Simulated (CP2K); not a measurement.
# BLYP-D3(BJ)/DZVP-MOLOPT-SR-GTH (core potential) run of PH3 (phosphine)

What is the vertical singlet–triplet gap of PH3 (phosphine) at BLYP-D3(BJ)/DZVP-MOLOPT-SR-GTH (core potential)? 

The results are computed with CP2K 2026.2.

1 further run of the same task is left out (set aside as unsound or not needed).

**The experiment to reproduce.**

NIST CCCBDB quotes, for the gas: dipole moment 0.58 D.

The runs below are set against these values where they give the same quantity.

## Step 1: The molecule

The species is PH3 (4 atoms), meant as a singlet with charge 0. As SMILES, `P`. Geometry: relaxed at PBE0-D4/def2-TZVP.

Bond lengths: P1–H2 1.420 Å, P1–H3 1.420 Å, P1–H4 1.420 Å. Angles: H2–P1–H3 93.1°, H2–P1–H4 93.1°, H3–P1–H4 93.1°.

## Step 2: A single-point energy at BLYP-D3(BJ)/DZVP-MOLOPT-SR-GTH (core potential)

molecule.inp reads:

```
&GLOBAL
 PROJECT molecule
 RUN_TYPE ENERGY
 PRINT_LEVEL MEDIUM
&END GLOBAL

&FORCE_EVAL
 METHOD Quickstep
 &DFT
  BASIS_SET_FILE_NAME BASIS_MOLOPT
  POTENTIAL_FILE_NAME GTH_POTENTIALS
  ! Quickstep
  &QS
   METHOD GPW
   EPS_DEFAULT 1.0E-10
  &END QS
  &MGRID
   CUTOFF 400
   REL_CUTOFF 50
   NGRIDS 4
  &END MGRID
  ! no periodic images
  &POISSON
   PERIODIC NONE
   POISSON_SOLVER MULTIPOLE
  &END POISSON
  &SCF
   SCF_GUESS ATOMIC
   EPS_SCF 1.0E-06
   MAX_SCF 80
   ADDED_MOS 10
   &DIAGONALIZATION
    ALGORITHM STANDARD
   &END DIAGONALIZATION
   &MIXING
    METHOD DIRECT_P_MIXING
    ALPHA 0.4
   &END MIXING
  &END SCF
  ! functional
  &XC
   &XC_FUNCTIONAL BLYP
   &END XC_FUNCTIONAL
   &VDW_POTENTIAL
    POTENTIAL_TYPE PAIR_POTENTIAL
    &PAIR_POTENTIAL
     TYPE DFTD3(BJ)
     PARAMETER_FILE_NAME dftd3.dat
     REFERENCE_FUNCTIONAL BLYP
     R_CUTOFF 15
    &END PAIR_POTENTIAL
   &END VDW_POTENTIAL
  &END XC
  &PRINT
   &MOMENTS
    PERIODIC F
    REFERENCE COM
    MAX_MOMENT 1
   &END MOMENTS
   &MO ON
    ENERGIES T
    OCCUPATION_NUMBERS T
    NDIGITS 6
    &EACH
     QS_SCF 0
    &END EACH
    ADD_LAST NUMERIC
   &END MO
   &HIRSHFELD OFF
   &END HIRSHFELD
  &END PRINT
 &END DFT
 &SUBSYS
  &CELL
   ABC 8.6 8.7 8.7
   PERIODIC NONE
  &END CELL
  &COORD
   UNIT bohr
   P      0.6538452    -0.6169956    -0.6289009
   H      1.1922282    -0.0642507     1.9407487
   H     -1.9001196    -1.2528884    -0.1080923
   H      0.0542351     1.9341347    -1.2035666
  &END COORD
  &TOPOLOGY
   &CENTER_COORDINATES
   &END CENTER_COORDINATES
  &END TOPOLOGY
  &KIND P
   BASIS_SET DZVP-MOLOPT-SR-GTH-q5
   POTENTIAL GTH-BLYP-q5
  &END KIND
  &KIND H
   BASIS_SET DZVP-MOLOPT-SR-GTH-q1
   POTENTIAL GTH-BLYP-q1
  &END KIND
 &END SUBSYS
&END FORCE_EVAL
```

Started as:

```bash
OMP_NUM_THREADS=1 cp2k.psmp molecule.inp > molecule.out
```

Log, cut to the lines that bear on the results:

```text
CP2K| version string:                                       CP2K version 2026.2
[...]
 GLOBAL| Method name                                                        CP2K
[...]
 GLOBAL| Run type                                                         ENERGY
[...]
 DFT| Spin restricted Kohn-Sham (RKS) calculation                            RKS
 DFT| Multiplicity                                                             1
[...]
 DFT| Charge                                                                   0
[...]
 FUNCTIONAL| BECKE88:
 FUNCTIONAL| LYP:
[...]
 QS| Method:                                                                 GPW
[...]
 QS| Density cutoff [a.u.]:                                                200.0
[...]
 QS| Relative density cutoff [a.u.]:                                        25.0
[...]
                             - Atoms:                                          4
[...]
                             - Spherical basis functions:                     28
[...]
 Number of electrons:                                                          8
[...]
     1 P_Mix/Diag. 0.40E+00    0.6     0.57041236        -7.8907314567 -7.89E+00
[...]
    10 DIIS/Diag.  0.14E-05    0.6     0.00000080        -8.3109193193 -7.30E-11
  *** SCF run converged in    10 steps ***
[...]
  Overlap energy of the core charge distribution:               0.00000008590265
  Self energy of the core charge distribution:                -20.63228186346155
  Core Hamiltonian energy:                                      5.03152351627291
  Hartree energy:                                               9.97182943621693
  Exchange-correlation energy:                                 -2.67902997281837
  Dispersion energy:                                           -0.00296052137975
  Total energy:                                                -8.31091931926719
[...]
                     Mulliken Population Analysis
 #  Atom  Element  Kind  Atomic population                           Net charge
       1     P        1          5.154004                             -0.154004
       2     H        2          0.948680                              0.051320
       3     H        2          0.948625                              0.051375
       4     H        2          0.948692                              0.051308
 # Total charge                              8.000000                 -0.000000
[...]
  Dipole moment [Debye]
    X= -0.4594993E+00 Y=  0.4326554E+00 Z=  0.4410341E+00  Total=      0.7699620
 ENERGY| Total FORCE_EVAL ( QS ) energy [hartree]             -8.310919319267192
[...]
```

Run time: 6.9 s. Hardware: 1 thread of Arm Neoverse V1, shared host; peak memory 0.59 GiB.

## Step 3: The triplet at the same level

mol.inp reads:

```
&GLOBAL
  PROJECT_NAME mol
  RUN_TYPE ENERGY
  PRINT_LEVEL MEDIUM
&END GLOBAL

&FORCE_EVAL
  METHOD QS
  &DFT
    BASIS_SET_FILE_NAME BASIS_MOLOPT
    POTENTIAL_FILE_NAME GTH_POTENTIALS
    CHARGE 0
    MULTIPLICITY 3
    UKS T
    &QS
      METHOD GPW
      EPS_DEFAULT 1.0E-10
    &END QS
    &MGRID
      CUTOFF 400
      REL_CUTOFF 50
      NGRIDS 4
    &END MGRID
    &POISSON
      PERIODIC NONE
      POISSON_SOLVER MULTIPOLE
    &END POISSON
    &SCF
      SCF_GUESS ATOMIC
      EPS_SCF 1.0E-06
      MAX_SCF 50
      &OT ON
        MINIMIZER CG
        PRECONDITIONER FULL_ALL
      &END OT
      &OUTER_SCF
        EPS_SCF 1.0E-06
        MAX_SCF 5
      &END OUTER_SCF
    &END SCF
    &XC
      &XC_FUNCTIONAL BLYP
      &END XC_FUNCTIONAL
      &VDW_POTENTIAL
        POTENTIAL_TYPE PAIR_POTENTIAL
        &PAIR_POTENTIAL
          TYPE DFTD3(BJ)
          PARAMETER_FILE_NAME dftd3.dat
          REFERENCE_FUNCTIONAL BLYP
          R_CUTOFF 15
        &END PAIR_POTENTIAL
      &END VDW_POTENTIAL
    &END XC
    &PRINT
      &MOMENTS
        PERIODIC F
        REFERENCE COM
        MAX_MOMENT 1
      &END MOMENTS
      &MO_CUBES
        NLUMO 1
        NHOMO -1
        WRITE_CUBE F
      &END MO_CUBES
      &HIRSHFELD OFF
      &END HIRSHFELD
    &END PRINT
  &END DFT
  &SUBSYS
    &CELL
      ABC [angstrom] 8.6 8.7 8.7
      PERIODIC NONE
    &END CELL
    &COORD
      P      0.346000    -0.326500    -0.332800
      H      0.630900    -0.034000     1.027000
      H     -1.005500    -0.663000    -0.057200
      H      0.028700     1.023500    -0.636900
    &END COORD
    &TOPOLOGY
      &CENTER_COORDINATES
      &END CENTER_COORDINATES
    &END TOPOLOGY
    &KIND P
      BASIS_SET DZVP-MOLOPT-SR-GTH-q5
      POTENTIAL GTH-BLYP-q5
    &END KIND
    &KIND H
      BASIS_SET DZVP-MOLOPT-SR-GTH-q1
      POTENTIAL GTH-BLYP-q1
    &END KIND
  &END SUBSYS
&END FORCE_EVAL
```

Started as:

```bash
OMP_NUM_THREADS=1 cp2k.psmp -i mol.inp -o mol.out
```

Log, cut to the lines that bear on the results:

```text
CP2K| version string:                                       CP2K version 2026.2
[...]
 GLOBAL| Method name                                                        CP2K
[...]
 GLOBAL| Run type                                                         ENERGY
[...]
 DFT| Spin unrestricted (spin-polarized) Kohn-Sham calculation               UKS
 DFT| Multiplicity                                                             3
[...]
 DFT| Charge                                                                   0
[...]
 FUNCTIONAL| BECKE88:
 FUNCTIONAL| LYP:
[...]
 QS| Method:                                                                 GPW
[...]
 QS| Density cutoff [a.u.]:                                                200.0
[...]
 QS| Relative density cutoff [a.u.]:                                        25.0
[...]
                             - Atoms:                                          4
[...]
                             - Spherical basis functions:                     28
[...]
 Number of electrons:                                                          5
[...]
     1 OT CG       0.15E+00    1.1     0.15402458        -7.3244223766 -7.32E+00
[...]
    29 OT CG       0.35E+00    1.4     0.00000099        -8.0742849664 -5.33E-11
  *** SCF run converged in    29 steps ***
[...]
  Overlap energy of the core charge distribution:               0.00000008590264
  Self energy of the core charge distribution:                -20.63228186346155
  Core Hamiltonian energy:                                      5.32581669268901
  Hartree energy:                                               9.97014471072842
  Exchange-correlation energy:                                 -2.73500407087207
  Dispersion energy:                                           -0.00296052137760
  Total energy:                                                -8.07428496639114
[...]
  Dipole moment [Debye]
    X= -0.3762702E-01 Y=  0.1521945E+00 Z=  0.1134065E+00  Total=      0.1934941
[...]
 HOMO - LUMO gap [eV] :    2.847097
 ENERGY| Total FORCE_EVAL ( QS ) energy [hartree]             -8.074284966391144
[...]
```

Wall time 55 s (1 thread of Arm Neoverse V1, shared host); peak memory 0.74 GiB.

## Step 4: Outcome

At BLYP-D3(BJ)/DZVP-MOLOPT-SR-GTH (core potential):

```
                                        quantity         value
                           singlet: total energy   -8.31092 Eh
                          singlet: dipole moment        0.77 D
                            singlet: HOMO energy      -6.44 eV
                            singlet: LUMO energy       0.90 eV
                          singlet: HOMO–LUMO gap       7.34 eV
                      singlet: dispersion energy  -7.77 kJ/mol
                           triplet: total energy   -8.07428 Eh
                          triplet: dipole moment        0.19 D
     triplet: HOMO energy (highest over α and β)      -0.09 eV
                      triplet: dispersion energy  -7.77 kJ/mol
                                   triplet: ⟨S²⟩         2.006
vertical energy of the triplet above the singlet      6.439 eV
```

In words: At this shape the triplet lies 6.44 eV (148 kcal/mol) above the singlet. At BLYP-D3(BJ)/DZVP-MOLOPT-SR-GTH: The measured dipole moment is 0.58 D (NIST CCCBDB); the computed value is 0.19 D (33 %) too high.
